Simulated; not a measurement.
Spinel CdIn₂S₄, relaxed (plane waves) with several semilocal functionals. Each gives its own volume and its own bulk modulus:

| level | V0 (Å³/atom) | bulk modulus B0 (GPa) | ln V0 | ln B0 |
|---|---|---|---|---|
| LDA | 22.152 | 78.69 | 3.0979 | 4.3655 |
| PBEsol | 22.801 | 72.47 | 3.1268 | 4.2832 |
| PBE | 23.874 | 63.69 | 3.1728 | 4.1540 |

Q: Fit a straight line to ln B0 against ln V0. What does it predict for r²SCAN, whose volume is 23.237 Å³/atom?

A: With x = ln V0 and y = ln B0: means 3.13250 and 4.26757; Σ(Δx Δy) = -0.008054, Σ(Δx²) = 0.002854, so the slope is -2.82. At x = 3.1457 the line gives y = 4.26757 + (-2.82) × (3.1457 − 3.13250) = 4.2303, or 68.74 GPa. The run with r²SCAN gives 73.57 GPa, +7.0 % from the line. The rows used scatter about it by up to 0.0 %, while the largest value lies 24 % above the smallest. For comparison, PBE's own equation of state has B′ = 4.8, the slope −d ln B/d ln V at a fixed functional; the two needn't agree, since functionals also differ at one volume.

Measured: 78 GPa (measured, temperature not stated, not corrected to a static lattice, high-pressure X-ray diffraction (their note d); as tabulated in Krasnenko and Brik (2014), arXiv:1310.3228).

The program's density-functional and Hartree–Fock values are scalar-relativistic unless marked +SOC, with PAW data made under PBE.

The program is an electronic-structure code.
